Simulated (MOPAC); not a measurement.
# C2H2O (ethynol) at PM7

We compute a geometry optimisation of C2H2O (ethynol). 

The results are computed with MOPAC 23.2.5.

11 further runs of the same task are left out: 11 set aside as unsound or not needed.

**What was measured.**

From Active Thermochemical Tables, for the gas at 298.15 K: heat of formation 22.2 kcal/mol.

The results are compared with them further down.

**1. The structure to begin with**

The species is C2H2O (5 atoms), meant as a singlet with charge 0. SMILES: `C#CO`. All atoms were displaced at random from a relaxed shape. The run starts from this shape.

Bond lengths: C1–C2 1.195 Å, C2–O3 1.317 Å, C1–H4 1.045 Å, O3–H5 0.988 Å. Angles: C1–C2–O3 176.1°, C2–C1–H4 179.7°, C2–O3–H5 108.5°.

**2. A geometry optimisation at PM7**

Input file run.mop:

```
GNORM=0.02 BONDS DISP GRADIENTS CYCLES=300 EF PM7 AUX(PRECISION=9) THREADS=1
C2H2O

C     -1.035485 1     0.039002 1    -0.439360 1
C     -0.002695 1    -0.058152 1     0.154518 1
O      1.087172 1    -0.181743 1     0.883727 1
H     -1.935878 1     0.124458 1    -0.963716 1
H      1.864949 1     0.077581 1     0.332023 1
```

On the command line:

```bash
$ mopac run.mop
```

run.out:

```text
MOPAC v23.2.5
PM7 CALCULATION RESULTS
[...]
 *  GNORM      - EXIT WHEN GRADIENT NORM DROPS BELOW 0.020
[...]
           Empirical Formula: C2 H2 O  =     5 atoms
      MOLECULAR POINT GROUP   :   Cs
[...]
 CYCLE:     1 TIME:   0.000 TIME LEFT:  2.00D  GRAD.:    77.189 HEAT:  24.54828
[...]
 CYCLE:    16 TIME:   0.000 TIME LEFT:  2.00D  GRAD.:     0.014 HEAT:  23.95602
[...]
     SCF FIELD WAS ACHIEVED
[...]
     *    WARNING - An energy term is incorrect or missing!
     *    FINAL HEAT OF FORMATION     =     23.95602 KCAL/MOL
     *    SUM OF CONTRIBUTIONS TO HoF =     11.95602 KCAL/MOL
     *                     DIFFERENCE =     12.00000 KCAL/MOL
          TOTAL ENERGY            =       -565.85378 EV
          ELECTRONIC ENERGY       =      -1261.46145 EV
          CORE-CORE REPULSION     =        695.60768 EV
          COSMO AREA              =         77.98 SQUARE ANGSTROMS
          COSMO VOLUME            =         59.27 CUBIC ANGSTROMS
          GRADIENT NORM           =          0.01434          =       0.00641 PER ATOM
          IONIZATION POTENTIAL    =         10.317732 EV
          HOMO LUMO ENERGIES (EV) =        -10.318  1.302
          NO. OF FILLED LEVELS    =          8
          MOLECULAR WEIGHT        =         42.0372         POINT GROUP:  Cs
[...]
                             CARTESIAN COORDINATES
   1    C       -1.043125344     0.038901083    -0.443771177
   2    C        0.007256534    -0.050819211     0.149858378
   3    O        1.079485173    -0.184569444     0.883552487
   4    H       -1.935666873     0.113463826    -0.943179378
   5    H        1.887385455     0.074871346     0.343494800
           Empirical Formula: C2 H2 O  =     5 atoms
      MOLECULAR POINT GROUP   :   Cs
[...]
              NET ATOMIC CHARGES AND DIPOLE CONTRIBUTIONS
  ATOM NO.   TYPE          CHARGE      No. of ELECS.   s-Pop       p-Pop
    1          C          -0.284732        4.2847     1.11850     3.16623
    2          C           0.103809        3.8962     1.06635     2.82984
    3          O          -0.346601        6.3466     1.83798     4.50862
    4          H           0.199768        0.8002     0.80023
    5          H           0.327756        0.6722     0.67224
 DIPOLE           X         Y         Z       TOTAL
 POINT-CHG.     0.747     0.455    -1.154     1.448
 HYBRID         0.610     0.003     0.178     0.635
 SUM            1.357     0.458    -0.976     1.733
[...]
 * JOB ENDED NORMALLY *
[...]
```

Run time: 0.06 s. Hardware: 1 thread of Arm Neoverse N1, shared host.

Step by step:

```tsv
step	energy from the first frame kept (eV)	largest force (eV/Å)
0	0.0000	2.3097
1	-0.0137	0.6735
2	-0.0141	0.5431
3	-0.0204	0.4175
4	-0.0242	0.3466
5	-0.0245	0.3530
6	-0.0252	0.0577
7	-0.0255	0.0283
8	-0.0255	0.0289
9	-0.0256	0.0274
10	-0.0257	0.0125
11	-0.0257	0.0065
12	-0.0257	0.0017
13	-0.0257	0.0024
14	-0.0257	0.0009
15	-0.0257	0.0005
```

After the run. Bond lengths: C1–C2 1.210 Å, C2–O3 1.306 Å, C1–H4 1.025 Å, O3–H5 1.006 Å. Angles: C1–C2–O3 174.8°, C2–C1–H4 179.7°, C2–O3–H5 109.4°.

**3. Outcome**

Level: PM7.

| quantity | value |
| --- | --- |
| total energy at the end | -20.79474 Eh |
| dipole moment | 1.73 D |
| HOMO energy | -10.32 eV |
| LUMO energy | 1.30 eV |
| HOMO–LUMO gap | 11.62 eV |
| dispersion energy | -0.30 kJ/mol |
| heat of formation | 24.0 kcal/mol |

**Reading.** At the final geometry: Bond lengths: C1–C2 1.210 Å, C2–O3 1.306 Å, C1–H4 1.025 Å, O3–H5 1.006 Å. Angles: C1–C2–O3 174.8°, C2–C1–H4 179.7°, C2–O3–H5 109.4°. The optimisation took 15 steps and changed the energy by -0.026 eV. The measured heat of formation at 298 K is 22.2 kcal/mol (Active Thermochemical Tables); the method is off by +1.8 kcal/mol.
